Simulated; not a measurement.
**BH₂− (singlet): wB97M-V, B2PLYP over a scan of the distance B1–H2, aug-cc-pVDZ**

Aim: run BH₂− (singlet) with these functionals over a scan of the distance B1–H2, and hold them against the top wave-function level at the same points.

Computed with an electronic-structure code, Gaussian basis. Level: aug-cc-pVDZ, all electrons in the functionals, frozen cores in the correlation of double hybrids and RPA.

To be run: wB97M-V, B2PLYP, at 0.995 Å; 1.096 Å; 1.247 Å; 1.365 Å; 1.547 Å; 1.719 Å; 1.978 Å; 2.307 Å; 2.744 Å; 3.451 Å; 4.241 Å.

## (1) The geometry

The geometry derives from a PBE0/def2-TZVPD stationary point (not a proven minimum). One bond is set to the value named and the two fragments are kept rigid.

3 atoms, charge -1, spin multiplicity 1.

Atoms are counted from 1 here; the program's logs count them from 0.

Bond lengths: B1–H2 1.247 Å, B1–H3 1.247 Å. Angles: H2–B1–H3 102.0°.

No dispersion term is added; wB97M-V holds VV10 nonlocal correlation.

The geometry shown and the zero of energy belong to the point 1.247 Å. The yardstick, FCI, and other wave-function levels (R restricted, U unrestricted, valence and pair active spaces) come from earlier runs.

## (2) wB97M-V, 0.995 Å

Input file in.yaml:

```yaml
crystal:
  periodic: [false, false, false]
  atoms:
    - {symbol: B, position_ang: [0.000000, -0.110898, -0.015395]}
    - {symbol: H, position_ang: [0.000000, 0.515391, -0.788561]}
    - {symbol: H, position_ang: [0.000000, 0.674084, 0.953681]}
basis:
  gaussian: {orbitals: aug-cc-pVDZ}
total_charge: -1
magnetization: {spin_polarized: true, initial_magnetization: 0}
hamiltonian: {xc: {name: wB97M-V}}
output: {forces: true, orbitals: {seedname: orbitals}}
```

Started as:

```sh
> dft run in.yaml --threads 1 --pin off --events-out ev --progress --plain --max-ram 4096MiB --backend cpu
```

The program printed (excerpt; [...] marks lines left out):

```text
Functional definition: wB97M-V
  name "wB97M-V"
  cite "Mardirossian & Head-Gordon, J. Chem. Phys. 144, 214110 (2016) doi:10.1063/1.4952647"
  cite "Becke, J. Chem. Phys. 107, 8554 (1997) doi:10.1063/1.475007"
  cite "Vydrov & Van Voorhis, J. Chem. Phys. 133, 244103 (2010) doi:10.1063/1.3521275"
  # Of w^i u^j: cxij and so on, Table III.
[...]
  gx(w, u) = 1 - cx + cx01*u + cx10*w
  gss(w, u) = css00 + css04*u^4 + css10*w + css20*w^2 + css43*w^4*u^3
  gos(w, u) = cos00 + cos10*w + (cos20 + cos21*u)*w^2 + (cos60 + cos61*u)*w^6
[...]
      + integral(e_c_pw_mod_opposite_spin*gos(b97_w_opposite, b97_u_opposite)) + vv10(b, c)
329 factors; their error is unknown
198 factors; integrals over basis functions are off by at most 2.9e-6 eV
[...]
mean field -704.15583243 eV, -25.8772495480 hartree, gradient 8.7e-6 eV, S^2 0.000000; 3 other end points of the search recorded, 0 dependent functions left out
[...]
reference -704.15587133 eV, -25.8772509773 hartree; 4, 4 occupied and 37, 37 virtual orbitals, 329 factors
Total energy: -704.15587133 eV, -25.8772509773 hartree
Atom 0 at     0.000000    -0.110898    -0.015395 Å, force    -0.000000    -5.277660     7.015454 eV/Å
Atom 1 at     0.000000     0.515391    -0.788561 Å, force     0.000000     5.431907    -7.295587 eV/Å
Atom 2 at     0.000000     0.674084     0.953681 Å, force     0.000000    -0.154247     0.280133 eV/Å
Dipole moment:     0.000000     0.888275    -0.079235 e Å
```

Wall time 2.9 s (1 thread of AMD EPYC 7R13, shared host).

From the report: ⟨S²⟩ of the determinant 0.000 (pure singlet: 0.00).

## (3) wB97M-V, 1.096 Å

Input file in.yaml:

```yaml
crystal:
  periodic: [false, false, false]
  atoms:
    - {symbol: B, position_ang: [0.000000, -0.115894, -0.009227]}
    - {symbol: H, position_ang: [0.000000, 0.573969, -0.860876]}
    - {symbol: H, position_ang: [0.000000, 0.669088, 0.959849]}
basis:
  gaussian: {orbitals: aug-cc-pVDZ}
total_charge: -1
magnetization: {spin_polarized: true, initial_magnetization: 0}
hamiltonian: {xc: {name: wB97M-V}}
output: {orbitals: {seedname: orbitals}}
```

The command is unchanged.

The program printed (excerpt; [...] marks lines left out):

```text
Functional definition: wB97M-V
  name "wB97M-V"
  cite "Mardirossian & Head-Gordon, J. Chem. Phys. 144, 214110 (2016) doi:10.1063/1.4952647"
  cite "Becke, J. Chem. Phys. 107, 8554 (1997) doi:10.1063/1.475007"
  cite "Vydrov & Van Voorhis, J. Chem. Phys. 133, 244103 (2010) doi:10.1063/1.3521275"
  # Of w^i u^j: cxij and so on, Table III.
[...]
  gx(w, u) = 1 - cx + cx01*u + cx10*w
  gss(w, u) = css00 + css04*u^4 + css10*w + css20*w^2 + css43*w^4*u^3
  gos(w, u) = cos00 + cos10*w + (cos20 + cos21*u)*w^2 + (cos60 + cos61*u)*w^6
[...]
      + integral(e_c_pw_mod_opposite_spin*gos(b97_w_opposite, b97_u_opposite)) + vv10(b, c)
329 factors; their error is unknown
198 factors; integrals over basis functions are off by at most 3.1e-6 eV
[...]
mean field -704.79912892 eV, -25.9008902579 hartree, gradient 7.4e-6 eV, S^2 0.000000; 3 other end points of the search recorded, 0 dependent functions left out
reference -704.79916839 eV, -25.9008917082 hartree; 4, 4 occupied and 37, 37 virtual orbitals, 329 factors
Total energy: -704.79916839 eV, -25.9008917082 hartree
```

Wall time 2.8 s (1 thread of AMD EPYC 7R13, shared host).

From the report: ⟨S²⟩ of the determinant 0.000 (pure singlet: 0.00).

## (4) wB97M-V, 1.247 Å

Input file in.yaml:

```yaml
crystal:
  periodic: [false, false, false]
  atoms:
    - {symbol: B, position_ang: [0.000000, -0.123368, 0.000000]}
    - {symbol: H, position_ang: [0.000000, 0.661614, -0.969076]}
    - {symbol: H, position_ang: [0.000000, 0.661614, 0.969076]}
basis:
  gaussian: {orbitals: aug-cc-pVDZ}
total_charge: -1
magnetization: {spin_polarized: true, initial_magnetization: 0}
hamiltonian: {xc: {name: wB97M-V}}
output: {forces: true, orbitals: {seedname: orbitals}}
```

The command is unchanged.

The program printed (excerpt; [...] marks lines left out):

```text
Functional definition: wB97M-V
  name "wB97M-V"
  cite "Mardirossian & Head-Gordon, J. Chem. Phys. 144, 214110 (2016) doi:10.1063/1.4952647"
  cite "Becke, J. Chem. Phys. 107, 8554 (1997) doi:10.1063/1.475007"
  cite "Vydrov & Van Voorhis, J. Chem. Phys. 133, 244103 (2010) doi:10.1063/1.3521275"
  # Of w^i u^j: cxij and so on, Table III.
[...]
  gx(w, u) = 1 - cx + cx01*u + cx10*w
  gss(w, u) = css00 + css04*u^4 + css10*w + css20*w^2 + css43*w^4*u^3
  gos(w, u) = cos00 + cos10*w + (cos20 + cos21*u)*w^2 + (cos60 + cos61*u)*w^6
[...]
      + integral(e_c_pw_mod_opposite_spin*gos(b97_w_opposite, b97_u_opposite)) + vv10(b, c)
329 factors; their error is unknown
198 factors; integrals over basis functions are off by at most 3.3e-6 eV
[...]
mean field -705.07404782 eV, -25.9109933410 hartree, gradient 7.0e-6 eV, S^2 0.000000; 3 other end points of the search recorded, 0 dependent functions left out
[...]
reference -705.07408819 eV, -25.9109948247 hartree; 4, 4 occupied and 37, 37 virtual orbitals, 329 factors
Total energy: -705.07408819 eV, -25.9109948247 hartree
Atom 0 at     0.000000    -0.123368     0.000000 Å, force     0.000000     0.014648    -0.000000 eV/Å
Atom 1 at     0.000000     0.661614    -0.969076 Å, force    -0.000000    -0.007324    -0.114174 eV/Å
Atom 2 at     0.000000     0.661614     0.969076 Å, force    -0.000000    -0.007324     0.114174 eV/Å
Dipole moment:    -0.000000     0.709739    -0.000000 e Å
```

It took 2.7 s on 1 thread of AMD EPYC 7R13, shared host.

From the report: ⟨S²⟩ of the determinant 0.000 (pure singlet: 0.00).

## (5) wB97M-V, 1.365 Å

Input file in.yaml:

```yaml
crystal:
  periodic: [false, false, false]
  atoms:
    - {symbol: B, position_ang: [0.000000, -0.129199, 0.007198]}
    - {symbol: H, position_ang: [0.000000, 0.729982, -1.053478]}
    - {symbol: H, position_ang: [0.000000, 0.655783, 0.976274]}
basis:
  gaussian: {orbitals: aug-cc-pVDZ}
total_charge: -1
magnetization: {spin_polarized: true, initial_magnetization: 0}
hamiltonian: {xc: {name: wB97M-V}}
output: {forces: true, orbitals: {seedname: orbitals}}
```

Launched as before.

The program printed (excerpt; [...] marks lines left out):

```text
Functional definition: wB97M-V
  name "wB97M-V"
  cite "Mardirossian & Head-Gordon, J. Chem. Phys. 144, 214110 (2016) doi:10.1063/1.4952647"
  cite "Becke, J. Chem. Phys. 107, 8554 (1997) doi:10.1063/1.475007"
  cite "Vydrov & Van Voorhis, J. Chem. Phys. 133, 244103 (2010) doi:10.1063/1.3521275"
  # Of w^i u^j: cxij and so on, Table III.
[...]
  gx(w, u) = 1 - cx + cx01*u + cx10*w
  gss(w, u) = css00 + css04*u^4 + css10*w + css20*w^2 + css43*w^4*u^3
  gos(w, u) = cos00 + cos10*w + (cos20 + cos21*u)*w^2 + (cos60 + cos61*u)*w^6
[...]
      + integral(e_c_pw_mod_opposite_spin*gos(b97_w_opposite, b97_u_opposite)) + vv10(b, c)
329 factors; their error is unknown
198 factors; integrals over basis functions are off by at most 3.5e-6 eV
[...]
mean field -704.98716256 eV, -25.9078003668 hartree, gradient 1.3e-5 eV, S^2 0.000000; 3 other end points of the search recorded, 0 dependent functions left out
[...]
reference -704.98720253 eV, -25.9078018356 hartree; 4, 4 occupied and 37, 37 virtual orbitals, 329 factors
Total energy: -704.98720253 eV, -25.9078018356 hartree
Atom 0 at     0.000000    -0.129199     0.007198 Å, force     0.000000     0.771318    -1.131905 eV/Å
Atom 1 at     0.000000     0.729982    -1.053478 Å, force    -0.000000    -0.846299     1.102330 eV/Å
Atom 2 at     0.000000     0.655783     0.976274 Å, force    -0.000000     0.074981     0.029575 eV/Å
Dipole moment:    -0.000000     0.613441     0.063239 e Å
```

Wall time 2.7 s (1 thread of AMD EPYC 7R13, shared host).

From the report: ⟨S²⟩ of the determinant 0.000 (pure singlet: 0.00).

From 1.247 Å: +2.0 kcal/mol.

## (6) wB97M-V, 1.547 Å

Input file in.yaml:

```yaml
crystal:
  periodic: [false, false, false]
  atoms:
    - {symbol: B, position_ang: [0.000000, -0.138201, 0.018311]}
    - {symbol: H, position_ang: [0.000000, 0.835537, -1.183788]}
    - {symbol: H, position_ang: [0.000000, 0.646781, 0.987387]}
basis:
  gaussian: {orbitals: aug-cc-pVDZ}
total_charge: -1
magnetization: {spin_polarized: true, initial_magnetization: 0}
hamiltonian: {xc: {name: wB97M-V}}
output: {orbitals: {seedname: orbitals}}
```

The command is unchanged.

The program printed (excerpt; [...] marks lines left out):

```text
Functional definition: wB97M-V
  name "wB97M-V"
  cite "Mardirossian & Head-Gordon, J. Chem. Phys. 144, 214110 (2016) doi:10.1063/1.4952647"
  cite "Becke, J. Chem. Phys. 107, 8554 (1997) doi:10.1063/1.475007"
  cite "Vydrov & Van Voorhis, J. Chem. Phys. 133, 244103 (2010) doi:10.1063/1.3521275"
  # Of w^i u^j: cxij and so on, Table III.
[...]
  gx(w, u) = 1 - cx + cx01*u + cx10*w
  gss(w, u) = css00 + css04*u^4 + css10*w + css20*w^2 + css43*w^4*u^3
  gos(w, u) = cos00 + cos10*w + (cos20 + cos21*u)*w^2 + (cos60 + cos61*u)*w^6
[...]
      + integral(e_c_pw_mod_opposite_spin*gos(b97_w_opposite, b97_u_opposite)) + vv10(b, c)
329 factors; their error is unknown
198 factors; integrals over basis functions are off by at most 3.8e-6 eV
[...]
mean field -704.63795728 eV, -25.8949673091 hartree, gradient 6.5e-6 eV, S^2 0.000000; 1 other end points of the search recorded, 0 dependent functions left out
reference -704.63799661 eV, -25.8949687546 hartree; 4, 4 occupied and 37, 37 virtual orbitals, 329 factors
Total energy: -704.63799661 eV, -25.8949687546 hartree
```

Wall time 2.5 s (1 thread of AMD EPYC 7R13, shared host).

From the report: ⟨S²⟩ of the determinant 0.000 (pure singlet: 0.00).

From 1.247 Å: +10.1 kcal/mol.

## (7) wB97M-V, 1.719 Å

Input file in.yaml:

```yaml
crystal:
  periodic: [false, false, false]
  atoms:
    - {symbol: B, position_ang: [0.000000, -0.146708, 0.028814]}
    - {symbol: H, position_ang: [0.000000, 0.935293, -1.306939]}
    - {symbol: H, position_ang: [0.000000, 0.638274, 0.997890]}
basis:
  gaussian: {orbitals: aug-cc-pVDZ}
total_charge: -1
magnetization: {spin_polarized: true, initial_magnetization: 0}
hamiltonian: {xc: {name: wB97M-V}}
output: {forces: true, orbitals: {seedname: orbitals}}
```

Same command.

The program printed (excerpt; [...] marks lines left out):

```text
Functional definition: wB97M-V
  name "wB97M-V"
  cite "Mardirossian & Head-Gordon, J. Chem. Phys. 144, 214110 (2016) doi:10.1063/1.4952647"
  cite "Becke, J. Chem. Phys. 107, 8554 (1997) doi:10.1063/1.475007"
  cite "Vydrov & Van Voorhis, J. Chem. Phys. 133, 244103 (2010) doi:10.1063/1.3521275"
  # Of w^i u^j: cxij and so on, Table III.
[...]
  gx(w, u) = 1 - cx + cx01*u + cx10*w
  gss(w, u) = css00 + css04*u^4 + css10*w + css20*w^2 + css43*w^4*u^3
  gos(w, u) = cos00 + cos10*w + (cos20 + cos21*u)*w^2 + (cos60 + cos61*u)*w^6
[...]
      + integral(e_c_pw_mod_opposite_spin*gos(b97_w_opposite, b97_u_opposite)) + vv10(b, c)
329 factors; their error is unknown
198 factors; integrals over basis functions are off by at most 4.1e-6 eV
[...]
mean field -704.24096164 eV, -25.8803779885 hartree, gradient 1.5e-5 eV, S^2 0.000000; 1 other end points of the search recorded, 0 dependent functions left out
[...]
reference -704.24100147 eV, -25.8803794524 hartree; 4, 4 occupied and 37, 37 virtual orbitals, 329 factors
Total energy: -704.24100147 eV, -25.8803794524 hartree
Atom 0 at     0.000000    -0.146708     0.028814 Å, force     0.000000     0.924198    -1.786971 eV/Å
Atom 1 at     0.000000     0.935293    -1.306939 Å, force     0.000000    -1.247876     1.945275 eV/Å
Atom 2 at     0.000000     0.638274     0.997890 Å, force    -0.000000     0.323678    -0.158304 eV/Å
Dipole moment:     0.000000     0.295662     0.336919 e Å
```

Wall time 2.9 s (1 thread of AMD EPYC 7R13, shared host).

From the report: ⟨S²⟩ of the determinant 0.000 (pure singlet: 0.00).

From 1.247 Å: +19.2 kcal/mol.

## (8) wB97M-V, 1.978 Å

Input file in.yaml:

```yaml
crystal:
  periodic: [false, false, false]
  atoms:
    - {symbol: B, position_ang: [0.000000, -0.159519, 0.044628]}
    - {symbol: H, position_ang: [0.000000, 1.085507, -1.492380]}
    - {symbol: H, position_ang: [0.000000, 0.625463, 1.013704]}
basis:
  gaussian: {orbitals: aug-cc-pVDZ}
total_charge: -1
magnetization: {spin_polarized: true, initial_magnetization: 0}
hamiltonian: {xc: {name: wB97M-V}}
output: {orbitals: {seedname: orbitals}}
```

The command is unchanged.

The program printed (excerpt; [...] marks lines left out):

```text
Functional definition: wB97M-V
  name "wB97M-V"
  cite "Mardirossian & Head-Gordon, J. Chem. Phys. 144, 214110 (2016) doi:10.1063/1.4952647"
  cite "Becke, J. Chem. Phys. 107, 8554 (1997) doi:10.1063/1.475007"
  cite "Vydrov & Van Voorhis, J. Chem. Phys. 133, 244103 (2010) doi:10.1063/1.3521275"
  # Of w^i u^j: cxij and so on, Table III.
[...]
  gx(w, u) = 1 - cx + cx01*u + cx10*w
  gss(w, u) = css00 + css04*u^4 + css10*w + css20*w^2 + css43*w^4*u^3
  gos(w, u) = cos00 + cos10*w + (cos20 + cos21*u)*w^2 + (cos60 + cos61*u)*w^6
[...]
      + integral(e_c_pw_mod_opposite_spin*gos(b97_w_opposite, b97_u_opposite)) + vv10(b, c)
329 factors; their error is unknown
198 factors; integrals over basis functions are off by at most 7.0e-6 eV
[...]
mean field -703.69010766 eV, -25.8601344782 hartree, gradient 2.3e-5 eV, S^2 0.000000; 1 other end points of the search recorded, 0 dependent functions left out
reference -703.69014918 eV, -25.8601360040 hartree; 4, 4 occupied and 37, 37 virtual orbitals, 329 factors
Total energy: -703.69014918 eV, -25.8601360040 hartree
```

Wall time 2.6 s (1 thread of AMD EPYC 7R13, shared host).

From the report: ⟨S²⟩ of the determinant 0.000 (pure singlet: 0.00).

From 1.247 Å: +31.9 kcal/mol.

## (9) wB97M-V, 2.307 Å

Input file in.yaml:

```yaml
crystal:
  periodic: [false, false, false]
  atoms:
    - {symbol: B, position_ang: [0.000000, -0.175791, 0.064717]}
    - {symbol: H, position_ang: [0.000000, 1.276319, -1.727941]}
    - {symbol: H, position_ang: [0.000000, 0.609191, 1.033793]}
basis:
  gaussian: {orbitals: aug-cc-pVDZ}
total_charge: -1
magnetization: {spin_polarized: true, initial_magnetization: 0}
hamiltonian: {xc: {name: wB97M-V}}
output: {orbitals: {seedname: orbitals}}
```

The command is unchanged.

The program printed (excerpt; [...] marks lines left out):

```text
Functional definition: wB97M-V
  name "wB97M-V"
  cite "Mardirossian & Head-Gordon, J. Chem. Phys. 144, 214110 (2016) doi:10.1063/1.4952647"
  cite "Becke, J. Chem. Phys. 107, 8554 (1997) doi:10.1063/1.475007"
  cite "Vydrov & Van Voorhis, J. Chem. Phys. 133, 244103 (2010) doi:10.1063/1.3521275"
  # Of w^i u^j: cxij and so on, Table III.
[...]
  gx(w, u) = 1 - cx + cx01*u + cx10*w
  gss(w, u) = css00 + css04*u^4 + css10*w + css20*w^2 + css43*w^4*u^3
  gos(w, u) = cos00 + cos10*w + (cos20 + cos21*u)*w^2 + (cos60 + cos61*u)*w^6
[...]
      + integral(e_c_pw_mod_opposite_spin*gos(b97_w_opposite, b97_u_opposite)) + vv10(b, c)
329 factors; their error is unknown
198 factors; integrals over basis functions are off by at most 1.9e-5 eV
[...]
mean field -703.15496981 eV, -25.8404685250 hartree, gradient 2.0e-5 eV, S^2 0.000000; 3 other end points of the search recorded, 0 dependent functions left out
reference -703.15501367 eV, -25.8404701367 hartree; 4, 4 occupied and 37, 37 virtual orbitals, 329 factors
Total energy: -703.15501367 eV, -25.8404701367 hartree
```

Run time: 2.7 s. Hardware: 1 thread of AMD EPYC 7R13, shared host.

From the report: ⟨S²⟩ of the determinant 0.000 (pure singlet: 0.00).

From 1.247 Å: +44.3 kcal/mol.

## (10) wB97M-V, 2.744 Å

Input file in.yaml:

```yaml
crystal:
  periodic: [false, false, false]
  atoms:
    - {symbol: B, position_ang: [0.000000, -0.197406, 0.091401]}
    - {symbol: H, position_ang: [0.000000, 1.529768, -2.040829]}
    - {symbol: H, position_ang: [0.000000, 0.587576, 1.060477]}
basis:
  gaussian: {orbitals: aug-cc-pVDZ}
total_charge: -1
magnetization: {spin_polarized: true, initial_magnetization: 0}
hamiltonian: {xc: {name: wB97M-V}}
output: {orbitals: {seedname: orbitals}}
```

Same command.

The program printed (excerpt; [...] marks lines left out):

```text
Functional definition: wB97M-V
  name "wB97M-V"
  cite "Mardirossian & Head-Gordon, J. Chem. Phys. 144, 214110 (2016) doi:10.1063/1.4952647"
  cite "Becke, J. Chem. Phys. 107, 8554 (1997) doi:10.1063/1.475007"
  cite "Vydrov & Van Voorhis, J. Chem. Phys. 133, 244103 (2010) doi:10.1063/1.3521275"
  # Of w^i u^j: cxij and so on, Table III.
[...]
  gx(w, u) = 1 - cx + cx01*u + cx10*w
  gss(w, u) = css00 + css04*u^4 + css10*w + css20*w^2 + css43*w^4*u^3
  gos(w, u) = cos00 + cos10*w + (cos20 + cos21*u)*w^2 + (cos60 + cos61*u)*w^6
[...]
      + integral(e_c_pw_mod_opposite_spin*gos(b97_w_opposite, b97_u_opposite)) + vv10(b, c)
329 factors; their error is unknown
198 factors; integrals over basis functions are off by at most 3.5e-5 eV
[...]
mean field -702.69060329 eV, -25.8234033702 hartree, gradient 3.8e-5 eV, S^2 0.000000; 2 other end points of the search recorded, 0 dependent functions left out
reference -702.69065089 eV, -25.8234051192 hartree; 4, 4 occupied and 37, 37 virtual orbitals, 329 factors
Total energy: -702.69065089 eV, -25.8234051192 hartree
```

It took 2.5 s on 1 thread of AMD EPYC 7R13, shared host.

From the report: ⟨S²⟩ of the determinant 0.000 (pure singlet: 0.00).

From 1.247 Å: +55.0 kcal/mol.

## (11) wB97M-V, 3.451 Å

Input file in.yaml:

```yaml
crystal:
  periodic: [false, false, false]
  atoms:
    - {symbol: B, position_ang: [0.000000, -0.232375, 0.134571]}
    - {symbol: H, position_ang: [0.000000, 1.939810, -2.547035]}
    - {symbol: H, position_ang: [0.000000, 0.552607, 1.103647]}
basis:
  gaussian: {orbitals: aug-cc-pVDZ}
total_charge: -1
magnetization: {spin_polarized: true, initial_magnetization: 0}
hamiltonian: {xc: {name: wB97M-V}}
output: {forces: true, orbitals: {seedname: orbitals}}
```

Launched as before.

The program printed (excerpt; [...] marks lines left out):

```text
Functional definition: wB97M-V
  name "wB97M-V"
  cite "Mardirossian & Head-Gordon, J. Chem. Phys. 144, 214110 (2016) doi:10.1063/1.4952647"
  cite "Becke, J. Chem. Phys. 107, 8554 (1997) doi:10.1063/1.475007"
  cite "Vydrov & Van Voorhis, J. Chem. Phys. 133, 244103 (2010) doi:10.1063/1.3521275"
  # Of w^i u^j: cxij and so on, Table III.
[...]
  gx(w, u) = 1 - cx + cx01*u + cx10*w
  gss(w, u) = css00 + css04*u^4 + css10*w + css20*w^2 + css43*w^4*u^3
  gos(w, u) = cos00 + cos10*w + (cos20 + cos21*u)*w^2 + (cos60 + cos61*u)*w^6
[...]
      + integral(e_c_pw_mod_opposite_spin*gos(b97_w_opposite, b97_u_opposite)) + vv10(b, c)
329 factors; their error is unknown
198 factors; integrals over basis functions are off by at most 4.8e-5 eV
[...]
mean field -702.29331959 eV, -25.8088034636 hartree, gradient 1.1e-5 eV, S^2 0.000000; 4 other end points of the search recorded, 0 dependent functions left out
[...]
reference -702.29337337 eV, -25.8088054398 hartree; 4, 4 occupied and 37, 37 virtual orbitals, 329 factors
Total energy: -702.29337337 eV, -25.8088054398 hartree
Atom 0 at     0.000000    -0.232375     0.134571 Å, force     0.000000    -0.202194    -0.241650 eV/Å
Atom 1 at     0.000000     1.939810    -2.547035 Å, force     0.000000    -0.137866     0.367330 eV/Å
Atom 2 at     0.000000     0.552607     1.103647 Å, force     0.000000     0.340060    -0.125679 eV/Å
Dipole moment:     0.000000    -1.161754     2.078100 e Å
```

Wall time 2.8 s (1 thread of AMD EPYC 7R13, shared host).

From the report: ⟨S²⟩ of the determinant 0.000 (pure singlet: 0.00).

From 1.247 Å: +64.1 kcal/mol.

## (12) wB97M-V, 4.241 Å

Input file in.yaml:

```yaml
crystal:
  periodic: [false, false, false]
  atoms:
    - {symbol: B, position_ang: [0.000000, -0.271450, 0.182809]}
    - {symbol: H, position_ang: [0.000000, 2.397991, -3.112668]}
    - {symbol: H, position_ang: [0.000000, 0.513532, 1.151885]}
basis:
  gaussian: {orbitals: aug-cc-pVDZ}
total_charge: -1
magnetization: {spin_polarized: true, initial_magnetization: 0}
hamiltonian: {xc: {name: wB97M-V}}
output: {orbitals: {seedname: orbitals}}
```

Launched as before.

The program printed (excerpt; [...] marks lines left out):

```text
Functional definition: wB97M-V
  name "wB97M-V"
  cite "Mardirossian & Head-Gordon, J. Chem. Phys. 144, 214110 (2016) doi:10.1063/1.4952647"
  cite "Becke, J. Chem. Phys. 107, 8554 (1997) doi:10.1063/1.475007"
  cite "Vydrov & Van Voorhis, J. Chem. Phys. 133, 244103 (2010) doi:10.1063/1.3521275"
  # Of w^i u^j: cxij and so on, Table III.
[...]
  gx(w, u) = 1 - cx + cx01*u + cx10*w
  gss(w, u) = css00 + css04*u^4 + css10*w + css20*w^2 + css43*w^4*u^3
  gos(w, u) = cos00 + cos10*w + (cos20 + cos21*u)*w^2 + (cos60 + cos61*u)*w^6
[...]
      + integral(e_c_pw_mod_opposite_spin*gos(b97_w_opposite, b97_u_opposite)) + vv10(b, c)
329 factors; their error is unknown
198 factors; integrals over basis functions are off by at most 5.8e-5 eV
[...]
mean field -702.09329959 eV, -25.8014528639 hartree, gradient 2.3e-5 eV, S^2 0.000000; 3 other end points of the search recorded, 0 dependent functions left out
reference -702.09335818 eV, -25.8014550171 hartree; 4, 4 occupied and 37, 37 virtual orbitals, 329 factors
Total energy: -702.09335818 eV, -25.8014550171 hartree
```

It took 2.8 s on 1 thread of AMD EPYC 7R13, shared host.

From the report: ⟨S²⟩ of the determinant 0.000 (pure singlet: 0.00).

From 1.247 Å: +68.7 kcal/mol.

(Part 1 of 2 ends here.)
